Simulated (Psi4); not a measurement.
**C2H5Cl (chloroethane): M06-2X/6-311+G(d,p)**

Aim: the vertical singlet–triplet gap of C2H5Cl (chloroethane) at M06-2X/6-311+G**, from 2 runs. 

The results are computed with Psi4 1.11.

3 further runs of the same task are left out: 3 set aside as unsound or not needed.

**The experiment to reproduce.**

NIST CCCBDB quotes, for the gas: dipole moment 2.05 D.

How close the calculation comes is told below.

### 1 The structure to begin with

C2H5Cl: 8 atoms, total charge 0, spin state singlet. SMILES: `CCCl`. Geometry: relaxed at PBE0-D4/def2-TZVP.

Bond lengths: C1–C2 1.507 Å, C2–Cl3 1.788 Å, C1–H4 1.094 Å, C1–H5 1.091 Å, C1–H6 1.091 Å, C2–H7 1.089 Å, C2–H8 1.089 Å. Some angles: C1–C2–Cl3 111.4°, C1–C2–H7 111.9°, C1–C2–H8 111.9°, Cl3–C2–H7 106.3°, Cl3–C2–H8 106.3°, C2–C1–H4 109.6°, C2–C1–H5 111.0°, C2–C1–H6 111.0°, H7–C2–H8 108.7°, H4–C1–H5 108.4°.

### 2 Energy and forces at M06-2X/6-311+G(d,p)

The input, run.py:

```python
import psi4

psi4.set_memory(1600000000)
psi4.set_num_threads(1)
psi4.core.set_output_file('c2h5cl.out', False)

geom = psi4.geometry("""
C     -0.443010     0.585800    -0.310980
C      0.277050    -0.619150     0.237130
Cl     1.866810    -0.174460     0.923480
H     -1.409310     0.279580    -0.722170
H      0.135050     1.058950    -1.106120
H     -0.620590     1.325030     0.471490
H      0.475020    -1.361020    -0.535740
H     -0.281020    -1.094720     1.042920
symmetry c1
""")

options = {'basis': '6-311+G**', 'reference': 'rks', 'puream': True, 'e_convergence': 1e-09, 'd_convergence': 1e-08, 'scf_type': 'pk', 'dft_radial_points': 99, 'dft_spherical_points': 590}
psi4.set_options(options)

energy_value, wavefunction = psi4.gradient('m06-2x', return_wfn=True)
psi4.oeprop(wavefunction, 'MAYER_INDICES', 'LOWDIN_CHARGES', 'QUADRUPOLE')
print('gradient / Eh bohr^-1')
print(energy_value.np.round(6))
print(f'energy = {wavefunction.energy():.10f} Eh')
for k, v in sorted(psi4.core.scalar_variables().items()):
    print(f'{k:45s} {v:18.10f}')
```

Command:

```bash
$ python run.py
```

c2h5cl.out:

```text
[...]
  Running in c1 symmetry.
[...]
  Nuclear repulsion =  103.174907637560722
[...]
  Multiplicity = 1
[...]
  Nalpha       = 17
  Nbeta        = 17
[...]
    Number of basis functions: 104
[...]
   @RKS iter   1:  -539.19452174026424   -1.72917e-01   6.21985e-03 DIIS/ADIIS
[...]
   @RKS iter  11:  -539.39882366411348   -2.27374e-12   2.52489e-09 DIIS
[...]
    Orbital Energies [Eh]
    ---------------------
    Doubly Occupied:
       1A   -102.657767     2A    -10.600417     3A    -10.543597
       4A     -9.800427     5A     -7.525402     6A     -7.518879
       7A     -7.518823     8A     -0.961310     9A     -0.840379
      10A     -0.707544    11A     -0.552741    12A     -0.524016
      13A     -0.478339    14A     -0.443057    15A     -0.433017
      16A     -0.359445    17A     -0.357728
[...]
  @RKS Final Energy:  -539.39882366411348
   => Energetics <=
    Nuclear Repulsion Energy =            103.1749076375607217
    One-Electron Energy =                -945.6937498692722102
    Two-Electron Energy =                 322.6073866266913797
    DFT Exchange-Correlation Energy =     -19.4873680590935123
    Empirical Dispersion Energy =           0.0000000000000000
    VV10 Nonlocal Energy =                  0.0000000000000000
    Total Energy =                       -539.3988236641137064
[...]
  -Total Gradient:
     Atom            X                  Y                   Z
    ------   -----------------  -----------------  -----------------
       1        0.002541960554    -0.003738206621     0.001853127061
       2        0.002820695099     0.006254509788     0.000290852061
       3       -0.004714324467    -0.001708941280    -0.001969401876
       4       -0.000527151340    -0.000072677868    -0.000240556750
       5       -0.000031640879     0.000218958515    -0.000206983362
       6       -0.000149603118     0.000257422988     0.000035505393
       7        0.000278528806    -0.000664562909    -0.000334988084
       8       -0.000165090169    -0.000510494857     0.000591988050
[...]
 Multipole Moments:
 ------------------------------------------------------------------------------------
     Multipole            Electronic (a.u.)      Nuclear  (a.u.)        Total (a.u.)
 ------------------------------------------------------------------------------------
 L = 1.  Multiply by 2.5417464519 to convert [e a0] to [Debye]
 Dipole X            :          6.1435557           -6.9319484           -0.7883927
 Dipole Y            :         -0.8734321            0.7252773           -0.1481548
 Dipole Z            :          3.0896010           -3.4421857           -0.3525848
 Magnitude           :                                                    0.8762585
 L = 2.  Multiply by 1.3450342976 to convert [e a0^2] to [Debye ang]
 Quadrupole XX       :       -159.4207798          139.8804016          -19.5403782
 Quadrupole XY       :         25.6062043          -25.1760789            0.4301254
[...]
```

Standard output:

```text
gradient / Eh bohr^-1
[[ 2.542e-03 -3.738e-03  1.853e-03]
 [ 2.821e-03  6.255e-03  2.910e-04]
 [-4.714e-03 -1.709e-03 -1.969e-03]
 [-5.270e-04 -7.300e-05 -2.410e-04]
 [-3.200e-05  2.190e-04 -2.070e-04]
 [-1.500e-04  2.570e-04  3.600e-05]
 [ 2.790e-04 -6.650e-04 -3.350e-04]
 [-1.650e-04 -5.100e-04  5.920e-04]]
energy = -539.3988236641 Eh
CURRENT ENERGY                                   -539.3988236641
CURRENT REFERENCE ENERGY                         -539.3988236641
DD SOLVATION ENERGY                                 0.0000000000
DFT FUNCTIONAL TOTAL ENERGY                      -539.3988236641
DFT TOTAL ENERGY                                 -539.3988236641
DFT VV10 ENERGY                                     0.0000000000
DFT XC ENERGY                                     -19.4873680591
GRID ELECTRONS ALPHA                               16.9999995721
GRID ELECTRONS BETA                                16.9999995721
GRID ELECTRONS TOTAL                               33.9999991443
NUCLEAR REPULSION ENERGY                          103.1749076376
ONE-ELECTRON ENERGY                              -945.6937498693
PCM POLARIZATION ENERGY                             0.0000000000
PE ENERGY                                           0.0000000000
SCF ITERATION ENERGY                             -539.3988236641
SCF ITERATIONS                                     11.0000000000
SCF TOTAL ENERGY                                 -539.3988236641
TWO-ELECTRON ENERGY                               322.6073866267
XC GRID RADIAL POINTS                              99.0000000000
XC GRID SPHERICAL POINTS                          590.0000000000
XC GRID TOTAL POINTS                           445456.0000000000
```

It took 31 s on 1 thread of Intel Xeon 6975P-C (Granite Rapids), shared host; peak memory 0.71 GiB.

### 3 The triplet, same level

The input, calc.in:

```
memory 1600 mb

molecule system {
  0 3
  C     -0.443010     0.585800    -0.310980
  C      0.277050    -0.619150     0.237130
  Cl     1.866810    -0.174460     0.923480
  H     -1.409310     0.279580    -0.722170
  H      0.135050     1.058950    -1.106120
  H     -0.620590     1.325030     0.471490
  H      0.475020    -1.361020    -0.535740
  H     -0.281020    -1.094720     1.042920
  symmetry c1
}

set {
  basis 6-311+G**
  reference uks
  puream true
  e_convergence 1e-09
  d_convergence 1e-08
  scf_type pk
  dft_radial_points 99
  dft_spherical_points 590
  maxiter 100
}

result, w = gradient("m06-2x", return_wfn=True)
oeprop(w, "MULLIKEN_CHARGES", "WIBERG_LOWDIN_INDICES", "QUADRUPOLE")
print_variables()
```

Command:

```bash
$ psi4 -i calc.in -o calc.out -n 1
```

calc.out:

```text
[...]
  Running in c1 symmetry.
[...]
  Nuclear repulsion =  103.174907637560722
[...]
  Multiplicity = 3
[...]
  Nalpha       = 18
  Nbeta        = 16
[...]
    Number of basis functions: 104
[...]
   @UKS iter   1:  -538.83846222153466    1.83143e-01   7.42713e-03 ADIIS/DIIS
[...]
   @UKS iter  16:  -539.13794118334010   -7.73070e-12   5.68849e-09 DIIS
[...]
   @S^2 Observed:                2.005060266E+00
[...]
    Orbital Energies [Eh]
    ---------------------
    Alpha Occupied:
       1A   -102.748621     2A    -10.541167     3A    -10.531624
       4A     -9.883854     5A     -7.618993     6A     -7.605596
       7A     -7.599096     8A     -1.022428     9A     -0.852644
      10A     -0.715460    11A     -0.563137    12A     -0.548226
      13A     -0.491572    14A     -0.472549    15A     -0.444353
      16A     -0.417767    17A     -0.408452    18A     -0.108464
    Alpha Virtual:
      19A      0.026066    20A      0.042613    21A      0.055521
      22A      0.061467    23A      0.084454    24A      0.091906
      25A      0.093746    26A      0.106006    27A      0.108362
[...]
  @UKS Final Energy:  -539.13794118334010
   => Energetics <=
    Nuclear Repulsion Energy =            103.1749076375607217
    One-Electron Energy =                -944.5603281537544262
    Two-Electron Energy =                 321.7192123060156632
    DFT Exchange-Correlation Energy =     -19.4717329731620339
    Empirical Dispersion Energy =           0.0000000000000000
    VV10 Nonlocal Energy =                  0.0000000000000000
    Total Energy =                       -539.1379411833399899
[...]
  -Total Gradient:
     Atom            X                  Y                   Z
    ------   -----------------  -----------------  -----------------
       1        0.008924009686     0.005459258568     0.003357886892
       2        0.123024605869     0.017027054200     0.056042555833
       3       -0.130130282732    -0.033836938492    -0.056613944806
       4        0.000013455975    -0.006539628023     0.001109260741
       5       -0.001258259193    -0.001376549683     0.001429419572
       6        0.000112905621    -0.001861727129    -0.001435747284
       7       -0.002092658143     0.011186685353     0.001745257249
       8        0.001434603410     0.009941506512    -0.005620996427
[...]
 Multipole Moments:
 ------------------------------------------------------------------------------------
     Multipole            Electronic (a.u.)      Nuclear  (a.u.)        Total (a.u.)
 ------------------------------------------------------------------------------------
 L = 1.  Multiply by 2.5417464519 to convert [e a0] to [Debye]
 Dipole X            :          6.6372525           -6.9319484           -0.2946959
 Dipole Y            :         -0.7917727            0.7252773           -0.0664955
 Dipole Z            :          3.3122702           -3.4421857           -0.1299155
 Magnitude           :                                                    0.3288547
 L = 2.  Multiply by 1.3450342976 to convert [e a0^2] to [Debye ang]
 Quadrupole XX       :       -163.0793103          139.8804016          -23.1989087
 Quadrupole XY       :         24.2232296          -25.1760789           -0.9528493
[...]
  Mulliken Charges: (a.u.)
   Center  Symbol    Alpha    Beta     Spin     Total
       1     C     3.20824  3.26171 -0.05347 -0.46995
       2     C     3.68989  3.09500  0.59488 -0.78489
       3    CL     9.06381  7.70329  1.36052  0.23290
       4     H     0.40674  0.40591  0.00083  0.18735
       5     H     0.42217  0.41140  0.01078  0.16643
       6     H     0.42217  0.41140  0.01077  0.16644
       7     H     0.39349  0.35565  0.03784  0.25086
       8     H     0.39350  0.35565  0.03785  0.25086
   Total alpha = 18.00000, Total beta = 16.00000, Total charge = -0.00000
[...]
```

Wall time 62 s (1 thread of Intel Xeon 6975P-C (Granite Rapids), shared host); peak memory 0.72 GiB.

### 4 Results

Level: M06-2X/6-311+G**.

```
                                        quantity          value
                           singlet: total energy  -539.39882 Eh
                          singlet: dipole moment         2.23 D
                            singlet: HOMO energy       -9.73 eV
                            singlet: LUMO energy        0.39 eV
                          singlet: HOMO–LUMO gap       10.12 eV
               singlet: largest force on an atom     0.353 eV/Å
                           triplet: total energy  -539.13794 Eh
                          triplet: dipole moment         0.84 D
     triplet: HOMO energy (highest over α and β)       -2.95 eV
                                   triplet: ⟨S²⟩          2.005
               triplet: largest force on an atom     7.502 eV/Å
vertical energy of the triplet above the singlet       7.099 eV
```

At this shape the triplet lies 7.10 eV (164 kcal/mol) above the singlet. The largest force (singlet) is 0.35 eV/Å: the shape isn't a stationary point for this species at this level. At M06-2X/6-311+G**: Experiment gives 2.05 D for the dipole moment (NIST CCCBDB), so the computed value is 0.18 D (9 %) too high.
